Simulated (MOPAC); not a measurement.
Input for MOPAC: PM7 on C2H6S (SMILES CSC).

```
PM7 1SCF PRECISE CHARGE=0 THREADS=1
C2H6S

C     -0.61548038 1     1.62465586 1     3.88128158 1
S      0.00683404 1    -0.06583232 1     3.71130867 1
C     -1.51362392 1    -1.00854840 1     3.98219559 1
H     -0.95634446 1     1.79788124 1     4.90066497 1
H      0.21612696 1     2.29008511 1     3.65851139 1
H     -1.42172466 1     1.80428948 1     3.17283586 1
H     -1.86639587 1    -0.86582513 1     5.00226115 1
H     -1.26601036 1    -2.05668833 1     3.82703809 1
H     -2.27764146 1    -0.70819337 1     3.26787262 1
```

It printed:

```
*******************************************************************************
 **                                                                           **
 **                              MOPAC v23.2.5                                **
 **                                                                           **
 *******************************************************************************
 ** MOPAC's Digital Object Identifier: https://doi.org/10.5281/zenodo.6511958 **
 **                                                                           **
 ** Please cite the open-source release paper for use of this MOPAC version:  **
 ** J. E. Moussa and J. J. P. Stewart (2026)                                  **
 ** MOPAC: An open-source semiempirical molecular orbital program             **
 ** J. Open Source Softw., 11(119), 8025, https://doi.org/10.21105/joss.08025 **
 *******************************************************************************

                              PM7 CALCULATION RESULTS

 *******************************************************************************
 *  PM7        - The PM7 Hamiltonian to be used
 *
 *
 *
 *                 CHARGE ON SYSTEM = 0
 *
 *
 *
 *  PRECISE    - TIGHTER CRITERIA TO BE USED
 *  1SCF       - DO 1 SCF AND THEN STOP
 *  THREADS=1  - MULTI-THREADING NOT USED
 *  T=         - A TIME OF 172800.0 SECONDS REQUESTED
 *  DUMP=N     - RESTART FILE WRITTEN EVERY 7200.0 SECONDS REQUESTED
 *******************************************************************************
PM7 1SCF PRECISE CHARGE=0 THREADS=1
 C2H6S

   ATOM   CHEMICAL          X               Y               Z
  NUMBER   SYMBOL      (ANGSTROMS)     (ANGSTROMS)     (ANGSTROMS)

     1       C         -0.61548038  *   1.62465586  *   3.88128158  *
     2       S          0.00683404  *  -0.06583232  *   3.71130867  *
     3       C         -1.51362392  *  -1.00854840  *   3.98219559  *
     4       H         -0.95634446  *   1.79788124  *   4.90066497  *
     5       H          0.21612696  *   2.29008511  *   3.65851139  *
     6       H         -1.42172466  *   1.80428948  *   3.17283586  *
     7       H         -1.86639587  *  -0.86582513  *   5.00226115  *
     8       H         -1.26601036  *  -2.05668833  *   3.82703809  *
     9       H         -2.27764146  *  -0.70819337  *   3.26787262  *



          CARTESIAN COORDINATES

    NO.       ATOM           X           Y           Z

     1         C         -0.6155      1.6247      3.8813
     2         S          0.0068     -0.0658      3.7113
     3         C         -1.5136     -1.0085      3.9822
     4         H         -0.9563      1.7979      4.9007
     5         H          0.2161      2.2901      3.6585
     6         H         -1.4217      1.8043      3.1728
     7         H         -1.8664     -0.8658      5.0023
     8         H         -1.2660     -2.0567      3.8270
     9         H         -2.2776     -0.7082      3.2679

 General Reference for PM7:
 "Optimization of Parameters for Semiempirical Methods VI: More Modifications to the
 NDDO Approximations and Re-optimization of Parameters", J. J. P. Stewart, J. Mol. Mod., 1:32, 19 (2013)
 https://link.springer.com/article/10.1007/s00894-012-1667-x

           Empirical Formula: C2 H6 S  =     9 atoms



      MOLECULAR POINT GROUP   :   C2v


      RHF CALCULATION, NO. OF DOUBLY OCCUPIED LEVELS = 10


 -------------------------------------------------------------------------------
 PM7 1SCF PRECISE CHARGE=0 THREADS=1
 C2H6S



     1SCF WAS SPECIFIED, SO BFGS WAS NOT USED
     SCF FIELD WAS ACHIEVED


                              PM7 CALCULATION
                                                       MOPAC v23.2.5 Linux




          FINAL HEAT OF FORMATION =         -6.59504 KCAL/MOL =     -27.59366 KJ/MOL


          COSMO AREA              =        102.30 SQUARE ANGSTROMS
          COSMO VOLUME            =         87.27 CUBIC ANGSTROMS

          IONIZATION POTENTIAL    =          8.446306 EV
          HOMO LUMO ENERGIES (EV) =         -8.446  0.220
          NO. OF FILLED LEVELS    =         10
          MOLECULAR WEIGHT        =         62.1294         POINT GROUP:  C2v

          MOLECULAR DIMENSIONS (Angstroms)

            Atom       Atom       Distance
            H     8    H     5     4.59560
            S     2    H     9     2.01600
            S     2    H     4     1.57385


          SCF CALCULATIONS        =          1





   ATOM   CHEMICAL          X               Y               Z
  NUMBER   SYMBOL      (ANGSTROMS)     (ANGSTROMS)     (ANGSTROMS)

     1       C         -0.61548038  *   1.62465586  *   3.88128158  *
     2       S          0.00683404  *  -0.06583232  *   3.71130867  *
     3       C         -1.51362392  *  -1.00854840  *   3.98219559  *
     4       H         -0.95634446  *   1.79788124  *   4.90066497  *
     5       H          0.21612696  *   2.29008511  *   3.65851139  *
     6       H         -1.42172466  *   1.80428948  *   3.17283586  *
     7       H         -1.86639587  *  -0.86582513  *   5.00226115  *
     8       H         -1.26601036  *  -2.05668833  *   3.82703809  *
     9       H         -2.27764146  *  -0.70819337  *   3.26787262  *

                             CARTESIAN COORDINATES

   1    C       -0.615480380     1.624655860     3.881281580
   2    S        0.006834040    -0.065832320     3.711308670
   3    C       -1.513623920    -1.008548400     3.982195590
   4    H       -0.956344460     1.797881240     4.900664970
   5    H        0.216126960     2.290085110     3.658511390
   6    H       -1.421724660     1.804289480     3.172835860
   7    H       -1.866395870    -0.865825130     5.002261150
   8    H       -1.266010360    -2.056688330     3.827038090
   9    H       -2.277641460    -0.708193370     3.267872620


           Empirical Formula: C2 H6 S  =     9 atoms



      MOLECULAR POINT GROUP   :   C2v


                  EIGENVALUES
 -28.56801 -24.45318 -20.51877 -15.09081 -14.91623 -14.47927 -14.12912 -12.43854
 -10.72038  -8.44631   0.22036   0.53580   1.19231   1.31082   1.34426   2.11896
   2.70011   5.33503   5.37150   5.38593   5.42679   6.37826   6.45919


              NET ATOMIC CHARGES AND DIPOLE CONTRIBUTIONS

  ATOM NO.   TYPE          CHARGE      No. of ELECS.   s-Pop       p-Pop       d-Pop
    1          C          -0.502059        4.5021     1.07103     3.43103
    2          S           0.014440        5.9856     1.89574     3.97289     0.11693
    3          C          -0.502061        4.5021     1.07103     3.43103
    4          H           0.162009        0.8380     0.83799
    5          H           0.171343        0.8287     0.82866
    6          H           0.161487        0.8385     0.83851
    7          H           0.162008        0.8380     0.83799
    8          H           0.171344        0.8287     0.82866
    9          H           0.161489        0.8385     0.83851
 DIPOLE           X         Y         Z       TOTAL
 POINT-CHG.    -0.795     0.277     0.157     0.857
 HYBRID        -0.842     0.294     0.172     0.908
 SUM           -1.637     0.571     0.329     1.765


          ATOMIC ORBITAL ELECTRON POPULATIONS

     Atom    s        px        py        pz      x^2-y^2     xz        z^2       yz        xy
    1  C   1.07103   1.17682   1.06744   1.18677
    2  S   1.89574   1.11475   0.89956   1.95858   0.03296   0.00688   0.02731   0.00577   0.04401
    3  C   1.07103   1.09178   1.15445   1.18480
    4  H   0.83799
    5  H   0.82866
    6  H   0.83851
    7  H   0.83799
    8  H   0.82866
    9  H   0.83851

 **********************
 *                    *
 * JOB ENDED NORMALLY *
 *                    *
 **********************




 == MOPAC DONE ==
```

The run finished.

Cost: roughly 0.020 core-seconds.
